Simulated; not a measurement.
# The cluster ZrTe₂: trial inputs and their diagnosis

2 inputs were typed for the cluster ZrTe₂. Each is run as it stands; the log then has to tell whether the result can be used.

Computed with an electronic-structure code, Gaussian basis. Level: the settings change from run to run.

3 further runs of the same task are left out: 3 set aside as unsound or not needed. Runs told in other sessions of the task aren't counted.

**1. The geometry**

The structure was relaxed beforehand with PBE-D4 in a triple-zeta def2 set. Zr, Te take a core potential in def2 sets; no spin-orbit term is included.

3 atoms, charge 0, spin multiplicity 1.

Atoms are counted from 1 here; the program's logs count them from 0.

Bond lengths: Zr1–Te2 2.565 Å, Zr1–Te3 2.565 Å. Angles: Te2–Zr1–Te3 108.6°.

**2. Input 1**

Input file in.yaml:

```yaml
crystal:
  periodic: [true, true, true]
  atoms:
    - {symbol: Zr, position_ang: [0.197193, -0.462261, -0.862038]}
    - {symbol: Te, position_ang: [-1.628631, 1.301575, -0.492997]}
    - {symbol: Te, position_ang: [1.431438, -0.839314, 1.355035]}
basis:
  gaussian: {orbitals: def2-mTZVPP, point_charges: [{charge: 0.50, position_ang: [3.940, -0.664, -0.620]}]}
hamiltonian: {xc: {name: wB97}, pseudopotentials: {relativity: none}}
scf: {lower_state_search: light}
output: {forces: true}
```

Launch:

```bash
$ dft run in.yaml --threads 4 --pin off --events-out ev --progress --plain --max-ram 3916MiB
```

Log:

```text
Error: YAML parse error: error: line 2 column 3: crystal: missing field `lattice` (a structure is typed as `lattice` and `atoms`, a molecule's as `atoms` in Å alone, or read from a run's directory, `checkpoint`)
 --> <input>:2:3
  |
1 | crystal:
2 |   periodic: [true, true, true]
  |   ^ crystal: missing field `lattice` (a structure is typed as `lattice` and `atoms`, a molecule's as `atoms` in Å alone, or read from a run's directory, `checkpoint`)
3 |   atoms:
4 |     - {symbol: Zr, position_ang: [0.197193, -0.462261, -0.862038]}
  |
```

Run time: 0.05 s. Hardware: 4 threads of Arm Neoverse V1, shared host.

**Diagnosis.** The program refused the input. The molecule is marked periodic without a cell. Cure: set periodic to false, or give a lattice, and remove the point charge.

**3. Input 2**

Input file in.yaml:

```yaml
crystal:
  periodic: [false, false, false]
  atoms:
    - {symbol: Zr, position_ang: [0.372641, -0.873547, -1.629016]}
    - {symbol: Te, position_ang: [-3.077668, 2.459622, -0.931630]}
    - {symbol: Te, position_ang: [2.705026, -1.586075, 2.560646]}
basis:
  gaussian: {orbitals: def2-mTZVPP}
hamiltonian: {xc: {name: wB97X-V}}
scf: {omitted_lower_state_checks: [starts]}
```

Same command.

Log, cut to the lines that bear on the results:

```text
Functional definition: wB97X-V
  name "wB97X-V"
  cite "Mardirossian & Head-Gordon, Phys. Chem. Chem. Phys. 16, 9904 (2014) doi:10.1039/C3CP54374A"
  cite "Becke, J. Chem. Phys. 107, 8554 (1997) doi:10.1063/1.475007"
  cite "Vydrov & Van Voorhis, J. Chem. Phys. 133, 244103 (2010) doi:10.1063/1.3521275"
[...]
      + integral(e_c_pw_opposite_spin*poly(b97_u_opposite, cos0, cos1)) + vv10(b, c)
[...]
1221 factors; integrals over basis functions are off by at most 2.3e-4 eV
309 factors; integrals over basis functions are off by at most 7.4e-5 eV
[...]
mean field -15855.26968213 eV, -582.6704137306 hartree, gradient 2.9e-6 eV, S^2 0.000000; 0 other end points of the search recorded, 0 dependent functions left out
reference -15855.26968005 eV, -582.6704136539 hartree; 30, 30 occupied and 75, 75 virtual orbitals, 1221 factors
Total energy: -15855.26968005 eV, -582.6704136539 hartree
Checks for a lower state left out: starts
```

It took 40 s on 4 threads of Arm Neoverse V1, shared host.

What is wrong: The run converged, but a converged run isn't a right one. The coordinates are in bohr but typed as ångström. The shortest distance is 4.85 Å (Zr1–Te3), against 2.57 Å in the relaxed molecule. Its energy is no property of the relaxed molecule. Fix: take the coordinates from the file in ångström.

**4. How the tries ended**

```
input                level      ended                                              cause    time
    1     wB97/def2-mTZVPP    refused     the molecule is marked periodic without a cell  0.05 s
    2  wB97X-V/def2-mTZVPP  converged  the coordinates are in bohr but typed as ångström    40 s
```

**Reading.** 1 refused, 1 converged. A refusal costs next to no computing time. The dangerous case is the input that converges on a wrong geometry, charge, spin, basis or grid: often only a look at the input shows it.
